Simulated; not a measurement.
## B20 (FeSi-type) RuSi, band gap

Reference value: 0.28 ± 0.03 eV (measured, temperature not stated, no zero-point or thermal correction, resistivity; middle of the range; as tabulated in Tomczak (2018), arXiv:1802.07220).

```tsv
level (code)	value (eV)	cell (Å³/atom)
LDA+SOC	0.14 (indirect)	13.03
PBEsol+SOC	0.15 (indirect)	13.03
rVV10	(withheld)	13.51
r²SCAN-D4	0.30	12.91
r²SCAN+rVV10	0.30	12.93
r²SCANh	(withheld)	13.03
```

Q: Fill in the missing entries.

A: 
- rVV10, value (eV): 0.23
- r²SCANh, value (eV): 0.72

Differences against the reference: LDA+SOC -0.14 eV, PBEsol+SOC -0.13 eV, rVV10 -0.05 eV, r²SCAN-D4 +0.02 eV, r²SCAN+rVV10 +0.02 eV, r²SCANh +0.44 eV.

The reference is too small against the doubts on it for a ranking. Within the reference's own bar: r²SCAN-D4, r²SCAN+rVV10.

Computed values are for a static lattice; measured ones hold zero-point and thermal shifts unless a correction is named. Levels without +SOC have no spin–orbit coupling; where heavier elements are present it shifts gaps, mostly down, and can invert bands.  Values are at the measured cell (atoms relaxed with PBEsol); rVV10 at the level's own relaxed cell; r²SCAN-D4 at the level's own equilibrium cell; r²SCAN+rVV10 at the level's own relaxed cell. Cutoffs and k meshes differ between the levels. The program's density-functional and Hartree–Fock values are scalar-relativistic unless marked +SOC, with PAW data made under PBE.

Differences are worked out from the printed values.
